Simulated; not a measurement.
# LiNH (quartet): PBE, r2SCAN, PBE0, B3LYP, r2SCANh over a scan of the angle Li2–N1–H3, 6-31G

Aim: run LiNH (quartet) with these functionals over a scan of the angle Li2–N1–H3, and hold them against the top wave-function level at the same points.

Method: 6-31G, all electrons in the functionals; program: unnamed code, Gaussian basis.

The runs, in order: PBE, r2SCAN, PBE0, B3LYP, r2SCANh, at 73.3°; 90.8°; 101.9°; 120.2°; 140.7°; 158.7°; 180.0°.

24 further runs of the same task are left out: 14 for a known fault of the program, 5 that didn't finish, 5 set aside as unsound or not needed. Runs told in other sessions of the task aren't counted.

**1. The system**

The geometry derives from a PBE0/def2-TZVP stationary point (not a proven minimum). One angle is set to the value named; bond lengths are kept.

3 atoms, charge 0, spin multiplicity 4.

Atoms are counted from 1 here; the program's logs count them from 0.

Bond lengths: N1–Li2 2.110 Å, N1–H3 1.035 Å. Angles: Li2–N1–H3 180.0°.

No dispersion term is added. B3LYP takes the VWN-RPA correlation.

The geometry shown and the zero of energy belong to the point 180.0°. The yardstick, FCI, and other wave-function levels (R restricted, U unrestricted, valence and pair active spaces) come from earlier runs.

**2. PBE, 73.3°**

Input file in.yaml:

```yaml
crystal:
  periodic: [false, false, false]
  atoms:
    - {symbol: N, position_ang: [-0.573279, 0.000000, 0.369789]}
    - {symbol: Li, position_ang: [1.119487, 0.000000, -0.889663]}
    - {symbol: H, position_ang: [0.257339, 0.000000, 0.987786]}
basis:
  gaussian: {orbitals: 6-31G}
magnetization: {spin_polarized: true, initial_magnetization: 3}
hamiltonian: {xc: {name: PBE}}
output: {orbitals: {seedname: orbitals}}
```

Run with:

```bash
> dft run in.yaml --threads 1 --pin off --events-out ev --progress --plain --max-ram 2393MiB
```

Output, shortened:

```text
Functional definition: PBE
  name "PBE"
  cite "Perdew, Burke & Ernzerhof, Phys. Rev. Lett. 77, 3865 (1996) doi:10.1103/PhysRevLett.77.3865"
  parent pbe
[...]
290 factors; integrals over basis functions are off by at most 2.5e-4 eV
[...]
mean field -1703.03140624 eV, -62.5852498233 hartree, gradient 2.6e-5 eV, S^2 3.752890; 0 other end points of the search recorded, 0 dependent functions left out
reference -1703.03145087 eV, -62.5852514633 hartree; 7, 4 occupied and 13, 16 virtual orbitals, 290 factors
Total energy: -1703.03145087 eV, -62.5852514633 hartree
```

Wall time 0.24 s (1 thread of AMD EPYC 9B45, shared host).

From the report: ⟨S²⟩ of the determinant 3.753 (pure quartet: 3.75).

**3. PBE, 90.8°**

Input file in.yaml:

```yaml
crystal:
  periodic: [false, false, false]
  atoms:
    - {symbol: N, position_ang: [-0.501721, 0.000000, 0.441093]}
    - {symbol: Li, position_ang: [0.979751, 0.000000, -1.061211]}
    - {symbol: H, position_ang: [0.225218, 0.000000, 1.178253]}
basis:
  gaussian: {orbitals: 6-31G}
magnetization: {spin_polarized: true, initial_magnetization: 3}
hamiltonian: {xc: {name: PBE}}
output: {orbitals: {seedname: orbitals}}
```

Same command.

Output, shortened:

```text
Functional definition: PBE
  name "PBE"
  cite "Perdew, Burke & Ernzerhof, Phys. Rev. Lett. 77, 3865 (1996) doi:10.1103/PhysRevLett.77.3865"
  parent pbe
[...]
290 factors; integrals over basis functions are off by at most 2.7e-4 eV
[...]
mean field -1703.18742333 eV, -62.5909833456 hartree, gradient 2.3e-5 eV, S^2 3.753086; 0 other end points of the search recorded, 0 dependent functions left out
reference -1703.18746892 eV, -62.5909850209 hartree; 7, 4 occupied and 13, 16 virtual orbitals, 290 factors
Total energy: -1703.18746892 eV, -62.5909850209 hartree
```

Run time: 0.24 s. Hardware: 1 thread of AMD EPYC 9B45, shared host.

From the report: ⟨S²⟩ of the determinant 3.753 (pure quartet: 3.75).

**4. PBE, 101.9°**

Input file in.yaml:

```yaml
crystal:
  periodic: [false, false, false]
  atoms:
    - {symbol: N, position_ang: [-0.450163, 0.000000, 0.481094]}
    - {symbol: Li, position_ang: [0.879070, 0.000000, -1.157447]}
    - {symbol: H, position_ang: [0.202074, 0.000000, 1.285104]}
basis:
  gaussian: {orbitals: 6-31G}
magnetization: {spin_polarized: true, initial_magnetization: 3}
hamiltonian: {xc: {name: PBE}}
output: {orbitals: {seedname: orbitals}}
```

Launched as before.

Output, shortened:

```text
Functional definition: PBE
  name "PBE"
  cite "Perdew, Burke & Ernzerhof, Phys. Rev. Lett. 77, 3865 (1996) doi:10.1103/PhysRevLett.77.3865"
  parent pbe
[...]
290 factors; integrals over basis functions are off by at most 2.8e-4 eV
[...]
mean field -1703.28043346 eV, -62.5944014046 hartree, gradient 1.8e-5 eV, S^2 3.753207; 0 other end points of the search recorded, 0 dependent functions left out
reference -1703.28047868 eV, -62.5944030665 hartree; 7, 4 occupied and 13, 16 virtual orbitals, 290 factors
Total energy: -1703.28047868 eV, -62.5944030665 hartree
```

It took 0.24 s on 1 thread of AMD EPYC 9B45, shared host.

From the report: ⟨S²⟩ of the determinant 3.753 (pure quartet: 3.75).

**5. PBE, 120.2°**

Input file in.yaml:

```yaml
crystal:
  periodic: [false, false, false]
  atoms:
    - {symbol: N, position_ang: [-0.356193, 0.000000, 0.537034]}
    - {symbol: Li, position_ang: [0.695566, 0.000000, -1.292032]}
    - {symbol: H, position_ang: [0.159891, 0.000000, 1.434532]}
basis:
  gaussian: {orbitals: 6-31G}
magnetization: {spin_polarized: true, initial_magnetization: 3}
hamiltonian: {xc: {name: PBE}}
output: {orbitals: {seedname: orbitals}}
```

Launched as before.

Output, shortened:

```text
Functional definition: PBE
  name "PBE"
  cite "Perdew, Burke & Ernzerhof, Phys. Rev. Lett. 77, 3865 (1996) doi:10.1103/PhysRevLett.77.3865"
  parent pbe
[...]
290 factors; integrals over basis functions are off by at most 3.0e-4 eV
[...]
mean field -1703.42105556 eV, -62.5995691715 hartree, gradient 2.1e-5 eV, S^2 3.753369; 0 other end points of the search recorded, 0 dependent functions left out
reference -1703.42109993 eV, -62.5995708022 hartree; 7, 4 occupied and 13, 16 virtual orbitals, 290 factors
Total energy: -1703.42109993 eV, -62.5995708022 hartree
```

Wall time 0.24 s (1 thread of AMD EPYC 9B45, shared host).

From the report: ⟨S²⟩ of the determinant 3.753 (pure quartet: 3.75).

**6. PBE, 140.7°**

Input file in.yaml:

```yaml
crystal:
  periodic: [false, false, false]
  atoms:
    - {symbol: N, position_ang: [-0.240283, 0.000000, 0.583413]}
    - {symbol: Li, position_ang: [0.469220, 0.000000, -1.403615]}
    - {symbol: H, position_ang: [0.107861, 0.000000, 1.558422]}
basis:
  gaussian: {orbitals: 6-31G}
magnetization: {spin_polarized: true, initial_magnetization: 3}
hamiltonian: {xc: {name: PBE}}
output: {orbitals: {seedname: orbitals}}
```

The command is unchanged.

Output, shortened:

```text
Functional definition: PBE
  name "PBE"
  cite "Perdew, Burke & Ernzerhof, Phys. Rev. Lett. 77, 3865 (1996) doi:10.1103/PhysRevLett.77.3865"
  parent pbe
[...]
290 factors; integrals over basis functions are off by at most 3.2e-4 eV
[...]
mean field -1703.54388386 eV, -62.6040830284 hartree, gradient 2.1e-5 eV, S^2 3.753495; 0 other end points of the search recorded, 0 dependent functions left out
reference -1703.54392710 eV, -62.6040846173 hartree; 7, 4 occupied and 13, 16 virtual orbitals, 290 factors
Total energy: -1703.54392710 eV, -62.6040846173 hartree
```

Run time: 0.24 s. Hardware: 1 thread of AMD EPYC 9B45, shared host.

From the report: ⟨S²⟩ of the determinant 3.753 (pure quartet: 3.75).

**7. PBE, 158.7°**

Input file in.yaml:

```yaml
crystal:
  periodic: [false, false, false]
  atoms:
    - {symbol: N, position_ang: [-0.193754, 0.000000, 0.352030]}
    - {symbol: Li, position_ang: [0.196175, 0.000000, -1.721526]}
    - {symbol: H, position_ang: [-0.002421, 0.000000, 1.369496]}
basis:
  gaussian: {orbitals: 6-31G}
magnetization: {spin_polarized: true, initial_magnetization: 3}
hamiltonian: {xc: {name: PBE}}
output: {orbitals: {seedname: orbitals}}
```

The command is unchanged.

Output, shortened:

```text
Functional definition: PBE
  name "PBE"
  cite "Perdew, Burke & Ernzerhof, Phys. Rev. Lett. 77, 3865 (1996) doi:10.1103/PhysRevLett.77.3865"
  parent pbe
[...]
290 factors; integrals over basis functions are off by at most 3.3e-4 eV
[...]
mean field -1703.61171432 eV, -62.6065757519 hartree, gradient 8.3e-5 eV, S^2 3.753563; 0 other end points of the search recorded, 0 dependent functions left out
reference -1703.61175707 eV, -62.6065773229 hartree; 7, 4 occupied and 13, 16 virtual orbitals, 290 factors
Total energy: -1703.61175707 eV, -62.6065773229 hartree
```

Wall time 0.24 s (1 thread of AMD EPYC 9B45, shared host).

From the report: ⟨S²⟩ of the determinant 3.754 (pure quartet: 3.75).

**8. PBE, 180.0°**

Input file in.yaml:

```yaml
crystal:
  periodic: [false, false, false]
  atoms:
    - {symbol: N, position_ang: [0.000000, 0.000000, 0.358200]}
    - {symbol: Li, position_ang: [0.000000, 0.000000, -1.751700]}
    - {symbol: H, position_ang: [0.000000, 0.000000, 1.393500]}
basis:
  gaussian: {orbitals: 6-31G}
magnetization: {spin_polarized: true, initial_magnetization: 3}
hamiltonian: {xc: {name: PBE}}
output: {orbitals: {seedname: orbitals}}
```

Same command.

Output, shortened:

```text
Functional definition: PBE
  name "PBE"
  cite "Perdew, Burke & Ernzerhof, Phys. Rev. Lett. 77, 3865 (1996) doi:10.1103/PhysRevLett.77.3865"
  parent pbe
[...]
290 factors; integrals over basis functions are off by at most 3.2e-4 eV
[...]
mean field -1703.64002592 eV, -62.6076161837 hartree, gradient 4.0e-5 eV, S^2 3.753592; 0 other end points of the search recorded, 0 dependent functions left out
reference -1703.64006843 eV, -62.6076177462 hartree; 7, 4 occupied and 13, 16 virtual orbitals, 290 factors
Total energy: -1703.64006843 eV, -62.6076177462 hartree
```

It took 0.24 s on 1 thread of AMD EPYC 9B45, shared host.

From the report: ⟨S²⟩ of the determinant 3.754 (pure quartet: 3.75).

**9. r2SCAN, 73.3°**

Input file in.yaml:

```yaml
crystal:
  periodic: [false, false, false]
  atoms:
    - {symbol: N, position_ang: [-0.573279, 0.000000, 0.369789]}
    - {symbol: Li, position_ang: [1.119487, 0.000000, -0.889663]}
    - {symbol: H, position_ang: [0.257339, 0.000000, 0.987786]}
basis:
  gaussian: {orbitals: 6-31G}
magnetization: {spin_polarized: true, initial_magnetization: 3}
hamiltonian: {xc: {name: r2SCAN}}
output: {forces: true}
```

The command is unchanged.

Output:

```text
Functional definition: r2SCAN
  name "r2SCAN"
  cite "Furness, Kaplan, Ning, Perdew & Sun, J. Phys. Chem. Lett. 11, 8208 (2020) doi:10.1021/acs.jpclett.0c02405"
  cite "Furness, Kaplan, Ning, Perdew & Sun, J. Phys. Chem. Lett. 11, 9248 (2020) doi:10.1021/acs.jpclett.0c03077"
  parent r2scan
  parameter k0 = 0.174
  parameter k1 = 0.065
  parameter a1 = 4.9479
  exchange = r2scan_x(k0 = k0, k1 = k1, a1 = a1)
  correlation = r2scan_c
290 factors; integrals over basis functions are off by at most 2.5e-4 eV
mean field evaluation 1: about -1703.8320 eV, gradient 1.2e1 eV
mean field evaluation 2: about -1703.5904 eV, gradient 1.4e1 eV
mean field evaluation 4: about -1704.6221 eV, gradient 1.5e-1 eV
mean field evaluation 8: about -1704.6170 eV, gradient 7.5e-3 eV
mean field evaluation 16: about -1704.6170 eV, gradient 2.7e-5 eV
mean field -1704.61702231 eV, -62.6435201388 hartree, gradient 2.7e-5 eV, S^2 3.755886; 0 other end points of the search recorded, 0 dependent functions left out
the calculation of the forces begins
reference -1704.61704538 eV, -62.6435209867 hartree; 7, 4 occupied and 13, 16 virtual orbitals, 290 factors
Total energy: -1704.61704538 eV, -62.6435209867 hartree
Atom 0 at    -0.573279     0.000000     0.369789 Å, force    -1.200702     0.000000    -0.749477 eV/Å
Atom 1 at     1.119487     0.000000    -0.889663 Å, force     0.325155    -0.000000    -0.569457 eV/Å
Atom 2 at     0.257339     0.000000     0.987786 Å, force     0.875548     0.000000     1.318934 eV/Å
Dipole moment:    -0.353701    -0.000000     0.180976 e Å
```

Wall time 0.54 s (1 thread of AMD EPYC 9B45, shared host).

From the report: ⟨S²⟩ of the determinant 3.756 (pure quartet: 3.75).

**10. r2SCAN, 90.8°**

Input file in.yaml:

```yaml
crystal:
  periodic: [false, false, false]
  atoms:
    - {symbol: N, position_ang: [-0.501721, 0.000000, 0.441093]}
    - {symbol: Li, position_ang: [0.979751, 0.000000, -1.061211]}
    - {symbol: H, position_ang: [0.225218, 0.000000, 1.178253]}
basis:
  gaussian: {orbitals: 6-31G}
magnetization: {spin_polarized: true, initial_magnetization: 3}
hamiltonian: {xc: {name: r2SCAN}}
```

Launched as before.

Output, shortened:

```text
Functional definition: r2SCAN
  name "r2SCAN"
  cite "Furness, Kaplan, Ning, Perdew & Sun, J. Phys. Chem. Lett. 11, 8208 (2020) doi:10.1021/acs.jpclett.0c02405"
  cite "Furness, Kaplan, Ning, Perdew & Sun, J. Phys. Chem. Lett. 11, 9248 (2020) doi:10.1021/acs.jpclett.0c03077"
  parent r2scan
[...]
290 factors; integrals over basis functions are off by at most 2.7e-4 eV
[...]
mean field -1704.77111201 eV, -62.6491828311 hartree, gradient 1.0e-5 eV, S^2 3.756138; 0 other end points of the search recorded, 0 dependent functions left out
reference -1704.77113480 eV, -62.6491836684 hartree; 7, 4 occupied and 13, 16 virtual orbitals, 290 factors
Total energy: -1704.77113480 eV, -62.6491836684 hartree
```

It took 0.51 s on 1 thread of AMD EPYC 9B45, shared host.

From the report: ⟨S²⟩ of the determinant 3.756 (pure quartet: 3.75).

**11. r2SCAN, 101.9°**

Input file in.yaml:

```yaml
crystal:
  periodic: [false, false, false]
  atoms:
    - {symbol: N, position_ang: [-0.450163, 0.000000, 0.481094]}
    - {symbol: Li, position_ang: [0.879070, 0.000000, -1.157447]}
    - {symbol: H, position_ang: [0.202074, 0.000000, 1.285104]}
basis:
  gaussian: {orbitals: 6-31G}
magnetization: {spin_polarized: true, initial_magnetization: 3}
hamiltonian: {xc: {name: r2SCAN}}
output: {forces: true}
```

The command is unchanged.

Output:

```text
Functional definition: r2SCAN
  name "r2SCAN"
  cite "Furness, Kaplan, Ning, Perdew & Sun, J. Phys. Chem. Lett. 11, 8208 (2020) doi:10.1021/acs.jpclett.0c02405"
  cite "Furness, Kaplan, Ning, Perdew & Sun, J. Phys. Chem. Lett. 11, 9248 (2020) doi:10.1021/acs.jpclett.0c03077"
  parent r2scan
  parameter k0 = 0.174
  parameter k1 = 0.065
  parameter a1 = 4.9479
  exchange = r2scan_x(k0 = k0, k1 = k1, a1 = a1)
  correlation = r2scan_c
290 factors; integrals over basis functions are off by at most 2.8e-4 eV
mean field evaluation 1: about -1704.1613 eV, gradient 1.1e1 eV
mean field evaluation 2: about -1704.0403 eV, gradient 1.3e1 eV
mean field evaluation 4: about -1704.8659 eV, gradient 3.9e-1 eV
mean field evaluation 8: about -1704.8624 eV, gradient 1.6e-2 eV
mean field evaluation 16: about -1703.3613 eV, gradient 8.8e-1 eV
mean field -1704.86244685 eV, -62.6525393245 hartree, gradient 9.3e-6 eV, S^2 3.756296; 0 other end points of the search recorded, 0 dependent functions left out
the calculation of the forces begins
reference -1704.86246968 eV, -62.6525401636 hartree; 7, 4 occupied and 13, 16 virtual orbitals, 290 factors
Total energy: -1704.86246968 eV, -62.6525401636 hartree
Atom 0 at    -0.450163     0.000000     0.481094 Å, force    -0.252625     0.000000    -0.580537 eV/Å
Atom 1 at     0.879070     0.000000    -1.157447 Å, force     0.037259    -0.000000    -0.393712 eV/Å
Atom 2 at     0.202074     0.000000     1.285104 Å, force     0.215366    -0.000000     0.974250 eV/Å
Dipole moment:    -0.420320     0.000000     0.552405 e Å
```

It took 0.54 s on 1 thread of AMD EPYC 9B45, shared host.

From the report: ⟨S²⟩ of the determinant 3.756 (pure quartet: 3.75).

**12. r2SCAN, 120.2°**

Input file in.yaml:

```yaml
crystal:
  periodic: [false, false, false]
  atoms:
    - {symbol: N, position_ang: [-0.356193, 0.000000, 0.537034]}
    - {symbol: Li, position_ang: [0.695566, 0.000000, -1.292032]}
    - {symbol: H, position_ang: [0.159891, 0.000000, 1.434532]}
basis:
  gaussian: {orbitals: 6-31G}
magnetization: {spin_polarized: true, initial_magnetization: 3}
hamiltonian: {xc: {name: r2SCAN}}
output: {forces: true}
```

Same command.

Output:

```text
Functional definition: r2SCAN
  name "r2SCAN"
  cite "Furness, Kaplan, Ning, Perdew & Sun, J. Phys. Chem. Lett. 11, 8208 (2020) doi:10.1021/acs.jpclett.0c02405"
  cite "Furness, Kaplan, Ning, Perdew & Sun, J. Phys. Chem. Lett. 11, 9248 (2020) doi:10.1021/acs.jpclett.0c03077"
  parent r2scan
  parameter k0 = 0.174
  parameter k1 = 0.065
  parameter a1 = 4.9479
  exchange = r2scan_x(k0 = k0, k1 = k1, a1 = a1)
  correlation = r2scan_c
290 factors; integrals over basis functions are off by at most 3.0e-4 eV
mean field evaluation 1: about -1704.3194 eV, gradient 1.1e1 eV
mean field evaluation 2: about -1704.2299 eV, gradient 1.2e1 eV
mean field evaluation 4: about -1705.0067 eV, gradient 4.0e-1 eV
mean field evaluation 8: about -1705.0018 eV, gradient 1.8e-2 eV
mean field evaluation 16: about -1703.6212 eV, gradient 8.4e-1 eV
mean field -1705.00182720 eV, -62.6576614577 hartree, gradient 7.5e-5 eV, S^2 3.756576; 0 other end points of the search recorded, 0 dependent functions left out
the calculation of the forces begins
reference -1705.00184995 eV, -62.6576622940 hartree; 7, 4 occupied and 13, 16 virtual orbitals, 290 factors
Total energy: -1705.00184995 eV, -62.6576622940 hartree
Atom 0 at    -0.356193     0.000000     0.537034 Å, force     0.063025     0.000000    -0.497626 eV/Å
Atom 1 at     0.695566     0.000000    -1.292032 Å, force    -0.060435    -0.000000    -0.277404 eV/Å
Atom 2 at     0.159891     0.000000     1.434532 Å, force    -0.002590    -0.000000     0.775030 eV/Å
Dipole moment:    -0.374795     0.000000     0.774638 e Å
```

Wall time 0.54 s (1 thread of AMD EPYC 9B45, shared host).

From the report: ⟨S²⟩ of the determinant 3.757 (pure quartet: 3.75).

**13. r2SCAN, 140.7°**

Input file in.yaml:

```yaml
crystal:
  periodic: [false, false, false]
  atoms:
    - {symbol: N, position_ang: [-0.240283, 0.000000, 0.583413]}
    - {symbol: Li, position_ang: [0.469220, 0.000000, -1.403615]}
    - {symbol: H, position_ang: [0.107861, 0.000000, 1.558422]}
basis:
  gaussian: {orbitals: 6-31G}
magnetization: {spin_polarized: true, initial_magnetization: 3}
hamiltonian: {xc: {name: r2SCAN}}
```

Same command.

Output, shortened:

```text
Functional definition: r2SCAN
  name "r2SCAN"
  cite "Furness, Kaplan, Ning, Perdew & Sun, J. Phys. Chem. Lett. 11, 8208 (2020) doi:10.1021/acs.jpclett.0c02405"
  cite "Furness, Kaplan, Ning, Perdew & Sun, J. Phys. Chem. Lett. 11, 9248 (2020) doi:10.1021/acs.jpclett.0c03077"
  parent r2scan
[...]
290 factors; integrals over basis functions are off by at most 3.2e-4 eV
[...]
mean field -1705.12587382 eV, -62.6622200871 hartree, gradient 7.4e-5 eV, S^2 3.756882; 0 other end points of the search recorded, 0 dependent functions left out
reference -1705.12589611 eV, -62.6622209063 hartree; 7, 4 occupied and 13, 16 virtual orbitals, 290 factors
Total energy: -1705.12589611 eV, -62.6622209063 hartree
```

Run time: 0.45 s. Hardware: 1 thread of AMD EPYC 9B45, shared host.

From the report: ⟨S²⟩ of the determinant 3.757 (pure quartet: 3.75).

**14. r2SCAN, 158.7°**

Input file in.yaml:

```yaml
crystal:
  periodic: [false, false, false]
  atoms:
    - {symbol: N, position_ang: [-0.193754, 0.000000, 0.352030]}
    - {symbol: Li, position_ang: [0.196175, 0.000000, -1.721526]}
    - {symbol: H, position_ang: [-0.002421, 0.000000, 1.369496]}
basis:
  gaussian: {orbitals: 6-31G}
magnetization: {spin_polarized: true, initial_magnetization: 3}
hamiltonian: {xc: {name: r2SCAN}}
```

Same command.

Output, shortened:

```text
Functional definition: r2SCAN
  name "r2SCAN"
  cite "Furness, Kaplan, Ning, Perdew & Sun, J. Phys. Chem. Lett. 11, 8208 (2020) doi:10.1021/acs.jpclett.0c02405"
  cite "Furness, Kaplan, Ning, Perdew & Sun, J. Phys. Chem. Lett. 11, 9248 (2020) doi:10.1021/acs.jpclett.0c03077"
  parent r2scan
[...]
290 factors; integrals over basis functions are off by at most 3.3e-4 eV
[...]
mean field -1705.19567983 eV, -62.6647854107 hartree, gradient 6.3e-5 eV, S^2 3.757076; 0 other end points of the search recorded, 0 dependent functions left out
reference -1705.19570185 eV, -62.6647862200 hartree; 7, 4 occupied and 13, 16 virtual orbitals, 290 factors
Total energy: -1705.19570185 eV, -62.6647862200 hartree
```

Wall time 0.48 s (1 thread of AMD EPYC 9B45, shared host).

From the report: ⟨S²⟩ of the determinant 3.757 (pure quartet: 3.75).

**15. r2SCAN, 180.0°**

Input file in.yaml:

```yaml
crystal:
  periodic: [false, false, false]
  atoms:
    - {symbol: N, position_ang: [0.000000, 0.000000, 0.358200]}
    - {symbol: Li, position_ang: [0.000000, 0.000000, -1.751700]}
    - {symbol: H, position_ang: [0.000000, 0.000000, 1.393500]}
basis:
  gaussian: {orbitals: 6-31G}
magnetization: {spin_polarized: true, initial_magnetization: 3}
hamiltonian: {xc: {name: r2SCAN}}
```

Launched as before.

Output, shortened:

```text
Functional definition: r2SCAN
  name "r2SCAN"
  cite "Furness, Kaplan, Ning, Perdew & Sun, J. Phys. Chem. Lett. 11, 8208 (2020) doi:10.1021/acs.jpclett.0c02405"
  cite "Furness, Kaplan, Ning, Perdew & Sun, J. Phys. Chem. Lett. 11, 9248 (2020) doi:10.1021/acs.jpclett.0c03077"
  parent r2scan
[...]
290 factors; integrals over basis functions are off by at most 3.2e-4 eV
[...]
mean field -1705.22511994 eV, -62.6658673145 hartree, gradient 5.7e-5 eV, S^2 3.757164; 0 other end points of the search recorded, 0 dependent functions left out
reference -1705.22514174 eV, -62.6658681160 hartree; 7, 4 occupied and 13, 16 virtual orbitals, 290 factors
Total energy: -1705.22514174 eV, -62.6658681160 hartree
```

It took 0.45 s on 1 thread of AMD EPYC 9B45, shared host.

From the report: ⟨S²⟩ of the determinant 3.757 (pure quartet: 3.75).

(Continued in part 2 of 3.)
